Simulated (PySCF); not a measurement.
# CCSD(T)/aug-cc-pVTZ run of CO (carbon monoxide)

Aim: the vertical ionisation energy of CO (carbon monoxide) at CCSD(T)/aug-cc-pVTZ, from 2 runs. The job is set up through a Python script.

Program for the calculation: PySCF 2.14.0.

2 further runs of the same task are left out: 2 set aside as unsound or not needed. Runs told in other sessions of the task aren't counted.

**Measured values to compare with.**

From NIST CCCBDB, for the gas: vertical ionisation energy 14.01 eV.

How close the calculation comes is told below.

## (1) The molecule

CO: 2 atoms, total charge 0, spin state singlet. SMILES: `[C-]#[O+]`. The coordinates come from a PBE0-D4/def2-TZVP relaxation.

Bond lengths: C1–O2 1.123 Å.

## (2) The energy at CCSD(T)/aug-cc-pVTZ

File input.py:

```python
from pyscf import gto, cc

system = gto.M(
    atom='C 0.479900 -0.155100 0.247200; O -0.479900 0.155100 -0.247200',
    max_memory=1860,
    charge=0,
    verbose=3,
    basis='aug-cc-pvtz',
    spin=0,
)

myscf = system.RHF()
myscf.conv_tol = 1e-10
myscf.kernel()
if not myscf.converged:
    myscf = myscf.newton().run(myscf.mo_coeff, myscf.mo_occ)

mycc = cc.CCSD(myscf, frozen=2)
mycc.kernel()
e_t = mycc.ccsd_t()
energy = mycc.e_tot + e_t
print(f'total energy: {energy:.8f} hartree')
```

Run with:

```
OMP_NUM_THREADS=1 python input.py
```

The log of the run:

```text
converged SCF energy = -112.781980778524
E(CCSD) = -113.1444521906398  E_corr = -0.3624714121155679
CCSD(T) correction = -0.0173913613692814
total energy: -113.16184355 hartree
```

Run time: 20 s. Hardware: 1 thread of Arm Neoverse N1, shared host; peak memory 0.47 GiB.

## (3) The doublet cation

File input.xyz:

```xyz
2
CO
C      0.479900    -0.155100     0.247200
O     -0.479900     0.155100    -0.247200
```

File run.py:

```python
from pyscf import gto, scf, cc

molecule = gto.Mole()
molecule.atom = 'input.xyz'
molecule.max_memory = 1860
molecule.basis = 'aug-cc-pvtz'
molecule.spin = 1
molecule.charge = 1
molecule.verbose = 4
molecule.build()

mf = scf.UHF(molecule)
mf.conv_tol = 1e-10
mf.kernel()
if not mf.converged:
    mf = mf.newton().run(mf.mo_coeff, mf.mo_occ)

mycc = cc.CCSD(mf, frozen=2)
mycc.kernel()
e_t = mycc.ccsd_t()
e_tot = mycc.e_tot + e_t
print(f'total energy: {e_tot:.8f} hartree')
```

Run with:

```
OMP_NUM_THREADS=1 python run.py
```

The log of the run:

```text
PySCF version 2.14.0

[INPUT] num. atoms = 2
[INPUT] num. electrons = 13
[INPUT] charge = 1
[INPUT] spin (= nelec alpha-beta = 2S) = 1
[INPUT] symmetry False subgroup None
[INPUT] Mole.unit = angstrom
[INPUT] Symbol           X                Y                Z      unit          X                Y                Z       unit  Magmom
[INPUT]  1 C      0.479900000000  -0.155100000000   0.247200000000 AA    0.906879567179  -0.293096521920   0.467140297992 Bohr   0.0
[INPUT]  2 O     -0.479900000000   0.155100000000  -0.247200000000 AA   -0.906879567179   0.293096521920  -0.467140297992 Bohr   0.0

nuclear repulsion = 22.6117833039058
number of shells = 26
number of NR pGTOs = 116
number of NR cGTOs = 92
basis = aug-cc-pvtz
ecp = {}

******** <class 'pyscf.scf.uhf.UHF'> ********
method = UHF
initial guess = minao
damping factor = 0
level_shift factor = 0
DIIS = <class 'pyscf.scf.diis.CDIIS'>
diis_start_cycle = 1
diis_space = 8
diis_damp = 0
SCF conv_tol = 1e-10
SCF conv_tol_grad = None
SCF max_cycles = 50
direct_scf = True
direct_scf_tol = 1e-13
number electrons alpha = 7  beta = 6
Set gradient conv threshold to 1e-05
init E= -112.86422846673
[... the frontier-level lines of each cycle are left out ...]

cycle= 1 E= -112.127493180106  delta_E= 0.737  |g|= 0.506  |ddm|= 0.78
[... 60 lines left out ...]
converged SCF energy = -112.301853562247  <S^2> = 0.99112961  2S+1 = 2.2281199
[... 12 lines left out ...]
Init t2, MP2 energy = -0.314058936020456
[... 18 lines left out ...]
UCCSD converged
[... 2 lines left out ...]
total energy: -112.64886503 hartree
```

Wall time 83 s (1 thread of Arm Neoverse N1, shared host); peak memory 3.1 GiB.

## (4) Outcome

At CCSD(T)/aug-cc-pVTZ, 2 core orbitals frozen:

| quantity | value |
| --- | --- |
| singlet CO: total energy | -113.16184 Eh |
| singlet CO: dipole moment (Hartree–Fock density) | 0.24 D |
| singlet CO: HOMO energy (Hartree–Fock orbitals) | -15.08 eV |
| singlet CO: LUMO energy (Hartree–Fock orbitals) | 1.88 eV |
| singlet CO: HOMO–LUMO gap (Hartree–Fock orbitals) | 16.97 eV |
| singlet CO: correlation energy (2 core orbitals frozen) | -379.9 mEh |
| singlet CO: (T) correction | -17.39 mEh |
| singlet CO: T1 diagnostic | 0.018 |
| doublet cation: total energy | -112.64887 Eh |
| doublet cation: HOMO energy (Hartree–Fock orbitals) (highest over α and β) | -26.99 eV |
| doublet cation: LUMO energy (Hartree–Fock orbitals) (lowest over α and β) | -11.03 eV |
| doublet cation: correlation energy (2 core orbitals frozen) | -347.0 mEh |
| doublet cation: (T) correction | -16.94 mEh |
| doublet cation: ⟨S²⟩ of the reference determinant | 0.991 |
| doublet cation: T1 diagnostic | 0.056 |
| vertical ionisation energy (to the doublet cation) | 13.959 eV |

**Reading.** The vertical ionisation energy comes to 13.96 eV (1347 kJ/mol). The measured vertical value is 14.01 eV (NIST CCCBDB): this level is 0.05 eV (0.4 %) too low. The triples (singlet CO) make up 4.6 % of the correlation energy. ⟨S²⟩ (doublet cation) is 0.99 where a pure doublet has 0.75: the reference is spin-contaminated. The T1 diagnostic (doublet cation) of 0.056 is above the customary mark for such species, so a single reference may not serve. The triples (doublet cation) make up 4.9 % of the correlation energy.
